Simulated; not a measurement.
System: spinel CdIn₂S₄. Method: BLYP (PAW).

Run with plane-wave cutoff 520 eV, 6×6×6 k mesh, Fermi–Dirac smearing 0.01 eV, scalar-relativistic PAW data made under PBE.

Results at a series of volumes:

```tsv
V (Å³/atom)	E − E_lowest (meV/atom)	P (GPa)
24.276	7.40	2.435
24.782	1.78	1.150
25.287	0.00	0.001
25.793	1.63	-1.015
26.299	6.29	-1.921
```

Estimate the bulk modulus from the pressures at 24.782 and 25.793 Å³/atom, and compare it with a fit to all energies.

B = −V dP/dV. Between V = 24.782 and 25.793 Å³/atom, dP/dV = (-1.015 − (1.150))/(25.793 − 24.782) = -2.14 GPa per Å³/atom; at the midpoint 25.288 Å³/atom this gives B ≈ 54.2 GPa. The third-order Birch–Murnaghan fit gives V0 = 25.289 Å³/atom, B0 = 53.9 GPa, B′ = 4.9, which lies within 1 % of that estimate.

Shape and atoms are relaxed at each volume.

Measured, for comparison: bulk modulus 78 GPa (temperature not stated, no zero-point or thermal correction, high-pressure X-ray diffraction (their note d); as tabulated in Krasnenko and Brik (2014), arXiv:1310.3228); equilibrium volume per atom 22.73 Å³/atom (temperature not stated, no zero-point or thermal correction; as tabulated in Krasnenko and Brik (2014), arXiv:1310.3228). Computed (rounded) less measured: bulk modulus -31 %, equilibrium volume per atom +11.3 %.

Note: the cell is over a tenth larger than the published one: the level's own overestimate first of all, though another phase or state, or a fault of the published cell, is possible; the bulk modulus comes from volumes at which shape and atoms were relaxed.

Spin–orbit coupling is not included.

Cost on a shared machine: roughly 15 core-minutes.
